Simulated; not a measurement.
**CHAlP+ (triplet): one geometry, many settings**

Aim: run CHAlP+ (triplet) at one geometry under a spread of methods and options, and see what each costs and gives.

Computed with an electronic-structure code, Gaussian basis. Level: the settings change from run to run.

18 further runs of the same task are left out: 6 that didn't finish, 12 set aside as unsound or not needed. Runs told in other sessions of the task aren't counted.

### Step 1. What is computed

The geometry is a PBE0/def2-TZVP stationary point (not a proven minimum) of the parent state, kept for this charge and spin.

4 atoms, charge 1, spin multiplicity 3.

Atoms are counted from 1 here; the program's logs count them from 0.

Bond lengths: Al1–C3 1.813 Å, Al1–H4 1.559 Å, P2–C3 1.575 Å. Angles: C3–Al1–H4 180.0°, Al1–C3–P2 180.0°.

### Step 2. MRCISD+Q(4,5)/6-31G

File in.yaml:

```yaml
crystal:
  periodic: [false, false, false]
  atoms:
    - {symbol: Al, position_ang: [0.000000, 0.000000, -0.910497]}
    - {symbol: P, position_ang: [0.000000, 0.000000, 2.477321]}
    - {symbol: C, position_ang: [0.000000, 0.000000, 0.902670]}
    - {symbol: H, position_ang: [0.000000, 0.000000, -2.469495]}
basis:
  gaussian: {orbitals: 6-31G}
total_charge: 1
magnetization: {spin_polarized: false, initial_magnetization: 2}
correlation: {method: fic_mrcisd_q, electrons: outside_noble_gas, active_space: {window: {electrons: 4, orbitals: 5}}}
accuracy: high
```

Run with:

```bash
dft run in.yaml --threads 1 --pin off --events-out ev --progress --plain --max-ram 2393MiB
```

Standard output:

```text
Functional definition: HF
  name "HF"
  cite "Fock, Z. Phys. 61, 126 (1930) doi:10.1007/BF01340294"
  parent pbe
  exchange = exact_x
  correlation = 0
798 factors; integrals over basis functions are off by at most 3.9e-9 eV
mean field evaluation 1: about -16878.5461 eV, gradient 3.7e1 eV
mean field evaluation 2: about -16878.5561 eV, gradient 3.7e1 eV
mean field evaluation 4: about -16886.6773 eV, gradient 7.2e0 eV
mean field evaluation 8: about -16887.0679 eV, gradient 1.4e-1 eV
mean field evaluation 16: about -16887.0686 eV, gradient 2.0e-3 eV
mean field evaluation 32: about -16887.1677 eV, gradient 6.6e-1 eV
mean field evaluation 64: about -16887.6552 eV, gradient 7.0e-7 eV
mean field evaluation 96: about -16887.6573 eV, gradient 6.2e-2 eV
mean field evaluation 128: about -16886.5047 eV, gradient 8.7e0 eV
mean field evaluation 160: about -16884.9656 eV, gradient 5.9e0 eV
mean field evaluation 192: about -16879.4202 eV, gradient 4.2e1 eV
mean field -16887.65518445 eV, -620.6098811646 hartree, gradient 8.3e-9 eV, S^2 2.000000; 12 other end points of the search recorded, 0 dependent functions left out
reference -16887.65518445 eV, -620.6098811646 hartree; 18, 16 occupied and 19, 21 virtual orbitals, 798 factors
state -16888.67021947 eV, -620.6471830138 hartree
contracted CI cycle   1: correlation 0.00000000 eV, 0.0000000000 hartree, residual 1.31e1 eV
contracted CI cycle   2: correlation -3.23061277 eV, -0.1187228296 hartree, residual 2.83e0 eV
contracted CI cycle   3: correlation -3.42177766 eV, -0.1257480097 hartree, residual 8.11e-1 eV
contracted CI cycle   4: correlation -3.43812013 eV, -0.1263485842 hartree, residual 2.51e-1 eV
contracted CI cycle   5: correlation -3.43981935 eV, -0.1264110294 hartree, residual 8.32e-2 eV
contracted CI cycle   6: correlation -3.43999764 eV, -0.1264175814 hartree, residual 2.70e-2 eV
contracted CI cycle   7: correlation -3.44001549 eV, -0.1264182376 hartree, residual 8.93e-3 eV
contracted CI cycle   8: correlation -3.44001741 eV, -0.1264183080 hartree, residual 3.31e-3 eV
contracted CI cycle   9: correlation -3.44001767 eV, -0.1264183177 hartree, residual 1.15e-3 eV
contracted CI cycle  10: correlation -3.44001770 eV, -0.1264183189 hartree, residual 3.98e-4 eV
contracted CI cycle  11: correlation -3.44001771 eV, -0.1264183190 hartree, residual 1.54e-4 eV
contracted CI cycle  12: correlation -3.44001771 eV, -0.1264183190 hartree, residual 6.35e-5 eV
contracted CI cycle  13: correlation -3.44001771 eV, -0.1264183190 hartree, residual 2.35e-5 eV
contracted CI cycle  14: correlation -3.44001771 eV, -0.1264183190 hartree, residual 8.33e-6 eV
contracted CI cycle  15: correlation -3.44001771 eV, -0.1264183190 hartree, residual 2.61e-6 eV
state -16888.67021947 eV, -620.6471830138 hartree; corrected -16892.41601466 eV, -620.7848384478 hartree
Total energy: -16892.41601466 eV, -620.7848384478 hartree
```

It took 6.5 s on 1 thread of Arm Neoverse V2, shared host.

From the report: 100 determinants; active occupations 1.46, 1.44, 0.56, 0.53, 0.01.

### Step 3. CCSD(T) on ROHF/cc-pVDZ

in.yaml: that of step 2 with these lines changed.

```diff
@@ -8,6 +8,6 @@
 basis:
-  gaussian: {orbitals: 6-31G}
+  gaussian: {orbitals: cc-pVDZ}
 total_charge: 1
 magnetization: {spin_polarized: false, initial_magnetization: 2}
-correlation: {method: fic_mrcisd_q, electrons: outside_noble_gas, active_space: {window: {electrons: 4, orbitals: 5}}}
+correlation: {method: ccsd_t, electrons: outside_noble_gas}
 accuracy: high
```

Same command.

Standard output:

```text
Functional definition: HF
  name "HF"
  cite "Fock, Z. Phys. 61, 126 (1930) doi:10.1007/BF01340294"
  parent pbe
  exchange = exact_x
  correlation = 0
1105 factors; integrals over basis functions are off by at most 3.3e-9 eV
mean field evaluation 1: about -16880.4470 eV, gradient 4.1e1 eV
mean field evaluation 2: about -16880.4571 eV, gradient 4.1e1 eV
mean field evaluation 4: about -16889.3649 eV, gradient 7.3e0 eV
mean field evaluation 8: about -16889.7632 eV, gradient 1.9e-1 eV
mean field evaluation 16: about -16889.7644 eV, gradient 1.7e-2 eV
mean field evaluation 32: about -16889.7644 eV, gradient 8.9e-9 eV
mean field evaluation 64: about -16889.7644 eV, gradient 5.9e-5 eV
mean field evaluation 96: about -16888.6617 eV, gradient 1.5e1 eV
mean field evaluation 128: about -16889.7644 eV, gradient 3.0e-7 eV
mean field evaluation 160: about -16889.7644 eV, gradient 1.1e-7 eV
mean field evaluation 192: about -16890.3344 eV, gradient 3.5e-1 eV
mean field evaluation 224: about -16882.5376 eV, gradient 8.5e-1 eV
mean field evaluation 256: about -16890.3356 eV, gradient 8.9e-9 eV
mean field evaluation 288: about -16889.7627 eV, gradient 1.8e-1 eV
mean field evaluation 320: about -16886.3496 eV, gradient 1.0e-1 eV
mean field evaluation 352: about -16888.0050 eV, gradient 2.5e-1 eV
mean field evaluation 384: about -16884.1079 eV, gradient 1.9e0 eV
mean field evaluation 416: about -16887.2807 eV, gradient 1.6e0 eV
mean field evaluation 448: about -16890.3356 eV, gradient 4.3e-3 eV
mean field evaluation 480: about -16889.7635 eV, gradient 2.0e-1 eV
mean field evaluation 512: about -16888.0465 eV, gradient 5.9e0 eV
mean field evaluation 544: about -16886.3609 eV, gradient 3.4e0 eV
mean field evaluation 576: about -16886.3500 eV, gradient 3.4e-4 eV
mean field evaluation 608: about -16884.4388 eV, gradient 2.2e0 eV
mean field evaluation 640: about -16882.5426 eV, gradient 1.7e-2 eV
mean field evaluation 672: about -16882.1884 eV, gradient 6.5e0 eV
mean field evaluation 704: about -16881.3468 eV, gradient 2.0e0 eV
mean field evaluation 736: about -16881.6297 eV, gradient 1.4e-1 eV
mean field evaluation 768: about -16882.9665 eV, gradient 2.0e-2 eV
mean field evaluation 800: about -16890.3356 eV, gradient 4.3e-4 eV
mean field evaluation 832: about -16889.7468 eV, gradient 8.6e-1 eV
mean field evaluation 864: about -16884.8536 eV, gradient 5.5e-1 eV
mean field evaluation 896: about -16888.0057 eV, gradient 2.0e-1 eV
mean field evaluation 928: about -16884.9701 eV, gradient 5.3e0 eV
mean field evaluation 960: about -16884.0858 eV, gradient 9.6e-1 eV
mean field evaluation 992: about -16886.3497 eV, gradient 2.2e-1 eV
mean field evaluation 1024: about -16890.3356 eV, gradient 5.1e-3 eV
mean field evaluation 1056: about -16886.7610 eV, gradient 7.7e0 eV
mean field evaluation 1088: about -16883.2437 eV, gradient 2.4e1 eV
mean field evaluation 1120: about -16886.3500 eV, gradient 4.1e-4 eV
mean field evaluation 1152: about -16887.3001 eV, gradient 2.2e-1 eV
mean field evaluation 1184: about -16886.3500 eV, gradient 5.1e-4 eV
mean field -16890.33563737 eV, -620.7083859928 hartree, gradient 8.9e-9 eV, S^2 2.000000; 15 other end points of the search recorded, 0 dependent functions left out
mean field evaluation 1216: about -16888.5984 eV, gradient 2.6e-4 eV
mean field evaluation 1248: about -16890.3441 eV, gradient 2.5e0 eV
mean field evaluation 1280: about -16885.0523 eV, gradient 1.3e0 eV
mean field evaluation 1312: about -16890.5311 eV, gradient 7.3e-2 eV
determinant -16890.33563737 eV, -620.7083859928 hartree, with singles and doubles -16897.70545561 eV, -620.9792218177 hartree
determinant -16889.76440272 eV, -620.6873935066 hartree, with singles and doubles -16897.19334834 eV, -620.9604022226 hartree
determinant -16888.00734857 eV, -620.6228229573 hartree, with singles and doubles -16896.08107349 eV, -620.9195268755 hartree
determinant -16887.30096023 eV, -620.5968636647 hartree, with singles and doubles -16895.03959350 eV, -620.8812531918 hartree
determinant -16890.33563737 eV, -620.7083859928 hartree, with singles and doubles -16897.71316350 eV, -620.9795050773 hartree
determinant -16889.76440272 eV, -620.6873935066 hartree, with singles and doubles -16897.19550067 eV, -620.9604813193 hartree
11 core orbitals not correlated: weight in the atoms' cores, before any rotation towards them, 1.000 or more for the frozen orbitals, at most 0.000 for the correlated occupied ones
reference -16890.33563737 eV, -620.7083859928 hartree; 7, 5 occupied and 37, 39 virtual orbitals, 1105 factors
second order -6.24223161 eV of doubles, -0.11671208 eV of singles
cycle   1  -7.37752867 eV  change   -2.5e-6 eV  update   1.9e-6
cycle   2  -7.37752844 eV  change    2.3e-7 eV  update   1.3e-6
cycle   3  -7.37752837 eV  change    7.3e-8 eV  update   7.5e-7
cycle   4  -7.37752805 eV  change    3.2e-7 eV  update   2.4e-7
cycle   5  -7.37752783 eV  change    2.1e-7 eV  update   1.3e-7
cycle   6  -7.37752783 eV  change   7.0e-10 eV  update   6.8e-8
cycle   7  -7.37752786 eV  change   -2.4e-8 eV  update   4.7e-8
cycle   8  -7.37752787 eV  change   -1.3e-8 eV  update   3.3e-8
cycle   9  -7.37752777 eV  change    1.0e-7 eV  update   1.1e-7
cycle  10  -7.37752776 eV  change    5.8e-9 eV  update   5.3e-8
cycle  11  -7.37752778 eV  change   -2.0e-8 eV  update   3.5e-8
cycle  12  -7.37752780 eV  change   -1.9e-8 eV  update   2.2e-8
cycle  13  -7.37752781 eV  change   -7.1e-9 eV  update   1.1e-8
cycle  14  -7.37752781 eV  change   4.4e-10 eV  update   5.5e-9
cycle  15  -7.37752781 eV  change   -4.0e-9 eV  update   3.2e-9
cycle  16  -7.37752781 eV  change   -2.2e-9 eV  update   1.6e-9
cycle  17  -7.37752781 eV  change   -1.2e-9 eV  update  8.3e-10
cycle  18  -7.37752781 eV  change  -2.5e-10 eV  update  3.7e-10
perturbative correction -0.31454924 eV, -0.0115594715 hartree
Total energy: -16898.02771443 eV, -620.9910646109 hartree
```

It took 23 s on 1 thread of Arm Neoverse V2, shared host.

From the report: correlation -7.6921 eV; T1 0.025; largest double amplitude 0.09.

### Step 4. CCSD on UHF/cc-pVDZ

File in.yaml:

```yaml
crystal:
  periodic: [false, false, false]
  atoms:
    - {symbol: Al, position_ang: [0.000000, 0.000000, -0.910497]}
    - {symbol: P, position_ang: [0.000000, 0.000000, 2.477321]}
    - {symbol: C, position_ang: [0.000000, 0.000000, 0.902670]}
    - {symbol: H, position_ang: [0.000000, 0.000000, -2.469495]}
basis:
  gaussian: {orbitals: cc-pVDZ, fitting: {mean_field: def2-universal-jkfit}}
total_charge: 1
magnetization: {spin_polarized: true, initial_magnetization: 2}
correlation: {method: ccsd, electrons: outside_noble_gas, diis_vectors: 12}
scf: {omitted_lower_state_checks: [cluster_reference]}
output: {forces: true}
```

The command is unchanged.

Standard output:

```text
Functional definition: HF
  name "HF"
  cite "Fock, Z. Phys. 61, 126 (1930) doi:10.1007/BF01340294"
  parent pbe
  exchange = exact_x
  correlation = 0
these checks for a lower state are left out or cut short: cluster_reference
349 factors; integrals over basis functions are off by at most 3.5e-1 eV
mean field evaluation 1: about -16880.2758 eV, gradient 3.2e1 eV
mean field evaluation 2: about -16882.9939 eV, gradient 2.7e1 eV
mean field evaluation 4: about -16887.9631 eV, gradient 2.4e0 eV
mean field evaluation 8: about -16888.3357 eV, gradient 9.2e-1 eV
mean field evaluation 16: about -16888.6122 eV, gradient 1.1e0 eV
mean field evaluation 32: about -16888.5975 eV, gradient 2.8e-6 eV
mean field evaluation 64: about -16890.5274 eV, gradient 1.2e-1 eV
mean field evaluation 96: about -16887.4026 eV, gradient 2.0e0 eV
mean field evaluation 128: about -16890.3244 eV, gradient 1.7e0 eV
mean field evaluation 160: about -16888.1244 eV, gradient 4.0e-1 eV
mean field evaluation 192: about -16888.1057 eV, gradient 4.2e-1 eV
mean field -16890.52853743 eV, -620.7154749391 hartree, gradient 5.3e-6 eV, S^2 2.024015; 15 other end points of the search recorded, 0 dependent functions left out
11 core orbitals not correlated: weight in the atoms' cores, before any rotation towards them, 1.000 or more for the frozen orbitals, at most 0.000 for the correlated occupied ones
reference -16890.52853743 eV, -620.7154749391 hartree; 7, 5 occupied and 37, 39 virtual orbitals, 349 factors
second order -6.12476886 eV of doubles, -0.00000000 eV of singles
cycle   1  -6.76473281 eV  change   -6.4e-1 eV  update   8.6e-2
cycle   2  -7.10390334 eV  change   -3.4e-1 eV  update   3.7e-2
cycle   3  -7.16872385 eV  change   -6.5e-2 eV  update   2.0e-2
cycle   4  -7.17317767 eV  change   -4.5e-3 eV  update   1.2e-2
cycle   5  -7.17780956 eV  change   -4.6e-3 eV  update   6.5e-3
cycle   6  -7.18123401 eV  change   -3.4e-3 eV  update   3.8e-3
cycle   7  -7.18242505 eV  change   -1.2e-3 eV  update   2.3e-3
cycle   8  -7.18403026 eV  change   -1.6e-3 eV  update   1.4e-3
cycle   9  -7.18425662 eV  change   -2.3e-4 eV  update   6.1e-4
cycle  10  -7.18431049 eV  change   -5.4e-5 eV  update   2.5e-4
cycle  11  -7.18442103 eV  change   -1.1e-4 eV  update   1.1e-4
cycle  12  -7.18443696 eV  change   -1.6e-5 eV  update   4.6e-5
cycle  13  -7.18442953 eV  change    7.4e-6 eV  update   2.1e-5
cycle  14  -7.18443563 eV  change   -6.1e-6 eV  update   1.1e-5
cycle  15  -7.18443572 eV  change   -8.8e-8 eV  update   5.4e-6
cycle  16  -7.18443502 eV  change    7.1e-7 eV  update   2.3e-6
cycle  17  -7.18443320 eV  change    1.8e-6 eV  update   1.1e-6
cycle  18  -7.18443247 eV  change    7.3e-7 eV  update   4.7e-7
cycle  19  -7.18443252 eV  change   -5.2e-8 eV  update   2.4e-7
cycle  20  -7.18443256 eV  change   -4.5e-8 eV  update   1.1e-7
the calculation of the forces begins
Total energy: -16897.71296999 eV, -620.9794979661 hartree
Atom 0 at     0.000000     0.000000    -0.910497 Å, force    -0.000000    -0.000000    -1.225848 eV/Å
Atom 1 at     0.000000     0.000000     2.477321 Å, force    -0.000000     0.000000     6.411979 eV/Å
Atom 2 at     0.000000     0.000000     0.902670 Å, force     0.000000    -0.000000    -5.280700 eV/Å
Atom 3 at     0.000000     0.000000    -2.469495 Å, force    -0.000000    -0.000000     0.094568 eV/Å
Dipole moment:    -0.000000     0.000000    -0.861900 e Å
Checks for a lower state left out: cluster_reference
```

It took 9.5 s on 1 thread of Arm Neoverse V2, shared host.

From the report: ⟨S²⟩ of the determinant 2.024 (pure triplet: 2.00); correlation -7.1844 eV; T1 0.026; largest double amplitude 0.08.

### Step 5. CCSD(T) on UHF/cc-pVDZ

File in.yaml:

```yaml
crystal:
  periodic: [false, false, false]
  atoms:
    - {symbol: Al, position_ang: [0.000000, 0.000000, -0.910497]}
    - {symbol: P, position_ang: [0.000000, 0.000000, 2.477321]}
    - {symbol: C, position_ang: [0.000000, 0.000000, 0.902670]}
    - {symbol: H, position_ang: [0.000000, 0.000000, -2.469495]}
basis:
  gaussian: {orbitals: cc-pVDZ}
total_charge: 1
magnetization: {spin_polarized: true, initial_magnetization: 2}
hamiltonian: {pseudopotentials: {relativity: scalar}}
correlation: {method: ccsd_t, electrons: valence}
accuracy: high
output: {forces: true}
```

The command is unchanged.

Standard output:

```text
Functional definition: HF
  name "HF"
  cite "Fock, Z. Phys. 61, 126 (1930) doi:10.1007/BF01340294"
  parent pbe
  exchange = exact_x
  correlation = 0
1105 factors; integrals over basis functions are off by at most 3.3e-9 eV
mean field evaluation 1: about -16911.2279 eV, gradient 3.2e1 eV
mean field evaluation 2: about -16911.2383 eV, gradient 3.2e1 eV
mean field evaluation 4: about -16918.6097 eV, gradient 4.5e0 eV
mean field evaluation 8: about -16919.2215 eV, gradient 9.5e-1 eV
mean field evaluation 16: about -16919.5489 eV, gradient 7.4e-5 eV
mean field evaluation 32: about -16921.5040 eV, gradient 4.6e-3 eV
mean field evaluation 64: about -16918.9999 eV, gradient 7.1e-1 eV
mean field evaluation 96: about -16919.5489 eV, gradient 2.4e-6 eV
mean field evaluation 128: about -16921.3169 eV, gradient 2.5e0 eV
mean field evaluation 160: about -16921.2328 eV, gradient 1.9e0 eV
mean field evaluation 192: about -16921.1434 eV, gradient 1.1e0 eV
mean field evaluation 224: about -16920.9061 eV, gradient 1.1e-1 eV
mean field evaluation 256: about -16915.9678 eV, gradient 1.6e1 eV
mean field evaluation 288: about -16918.6270 eV, gradient 4.9e0 eV
mean field evaluation 320: about -16919.1378 eV, gradient 5.0e-1 eV
mean field evaluation 352: about -16918.9781 eV, gradient 8.8e-1 eV
mean field evaluation 384: about -16920.8493 eV, gradient 1.0e0 eV
mean field evaluation 416: about -16918.3409 eV, gradient 2.2e0 eV
mean field evaluation 448: about -16918.3555 eV, gradient 5.7e-1 eV
mean field evaluation 480: about -16918.4364 eV, gradient 3.0e-1 eV
mean field evaluation 512: about -16916.7249 eV, gradient 1.6e-1 eV
mean field evaluation 544: about -16917.2774 eV, gradient 7.6e-4 eV
mean field evaluation 576: about -16919.0895 eV, gradient 4.0e-1 eV
mean field evaluation 608: about -16919.0657 eV, gradient 3.9e-1 eV
mean field evaluation 640: about -16918.8159 eV, gradient 2.0e0 eV
mean field evaluation 672: about -16918.5541 eV, gradient 1.1e-1 eV
mean field evaluation 704: about -16915.5347 eV, gradient 2.3e-3 eV
mean field evaluation 736: about -16921.5040 eV, gradient 1.0e-2 eV
mean field evaluation 768: about -16920.9065 eV, gradient 8.6e-3 eV
mean field evaluation 800: about -16918.4772 eV, gradient 4.4e-1 eV
mean field evaluation 832: about -16918.3730 eV, gradient 6.3e-1 eV
mean field evaluation 864: about -16918.3189 eV, gradient 8.1e-1 eV
mean field evaluation 896: about -16918.5056 eV, gradient 1.1e0 eV
mean field -16921.50402875 eV, -621.8538032493 hartree, gradient 1.6e-8 eV, S^2 2.024148; 15 other end points of the search recorded, 0 dependent functions left out
determinant -16921.50402875 eV, -621.8538032493 hartree, with singles and doubles -16928.68611723 eV, -622.1177401325 hartree
determinant -16920.90653754 eV, -621.8318458521 hartree, with singles and doubles -16928.17671290 eV, -622.0990198688 hartree
determinant -16919.54891730 eV, -621.7819542286 hartree, with singles and doubles -16927.03794505 eV, -622.0571709220 hartree
determinant -16918.55459011 eV, -621.7454133784 hartree, with singles and doubles -16926.02836393 eV, -622.0200695003 hartree
determinant -16921.50402875 eV, -621.8538032493 hartree, with singles and doubles -16928.69275380 eV, -622.1179840221 hartree
determinant -16920.90653754 eV, -621.8318458521 hartree, with singles and doubles -16928.17942521 eV, -622.0991195442 hartree
11 core orbitals not correlated: weight in the atoms' cores, before any rotation towards them, 1.000 or more for the frozen orbitals, at most 0.000 for the correlated occupied ones
reference -16921.50402875 eV, -621.8538032493 hartree; 7, 5 occupied and 37, 39 virtual orbitals, 1105 factors
second order -6.13210961 eV of doubles, -0.00000000 eV of singles
cycle   1  -7.18872691 eV  change   -1.9e-6 eV  update   2.5e-6
cycle   2  -7.18872686 eV  change    5.3e-8 eV  update   1.8e-6
cycle   3  -7.18872683 eV  change    3.4e-8 eV  update   1.1e-6
cycle   4  -7.18872663 eV  change    2.0e-7 eV  update   4.4e-7
cycle   5  -7.18872631 eV  change    3.2e-7 eV  update   2.2e-7
cycle   6  -7.18872635 eV  change   -4.2e-8 eV  update   1.0e-7
cycle   7  -7.18872643 eV  change   -7.3e-8 eV  update   5.3e-8
cycle   8  -7.18872645 eV  change   -2.5e-8 eV  update   3.4e-8
cycle   9  -7.18872617 eV  change    2.8e-7 eV  update   9.2e-8
cycle  10  -7.18872614 eV  change    2.9e-8 eV  update   3.2e-8
cycle  11  -7.18872612 eV  change    2.0e-8 eV  update   1.4e-8
cycle  12  -7.18872611 eV  change    3.6e-9 eV  update   7.9e-9
cycle  13  -7.18872611 eV  change    1.2e-9 eV  update   4.7e-9
cycle  14  -7.18872611 eV  change   4.0e-10 eV  update   2.7e-9
cycle  15  -7.18872611 eV  change   5.4e-10 eV  update   1.4e-9
cycle  16  -7.18872611 eV  change   4.0e-10 eV  update  6.2e-10
perturbative correction -0.30822136 eV, -0.0113269261 hartree
the calculation of the forces begins
Total energy: -16929.00097623 eV, -622.1293109874 hartree
Relativity: scalar
Atom 0 at     0.000000     0.000000    -0.910497 Å, force     0.000000    -0.000000    -1.308925 eV/Å
Atom 1 at     0.000000     0.000000     2.477321 Å, force    -0.000000    -0.000000     6.664158 eV/Å
Atom 2 at     0.000000     0.000000     0.902670 Å, force    -0.000000     0.000000    -5.432567 eV/Å
Atom 3 at     0.000000     0.000000    -2.469495 Å, force     0.000000     0.000000     0.077334 eV/Å
Dipole moment:    -0.000000    -0.000000    -0.846824 e Å
```

Run time: 52 s. Hardware: 1 thread of Arm Neoverse V2, shared host; peak memory 0.32 GiB.

From the report: ⟨S²⟩ of the determinant 2.024 (pure triplet: 2.00); correlation -7.4969 eV; T1 0.026; largest double amplitude 0.08.

(Continued in part 2 of 2.)
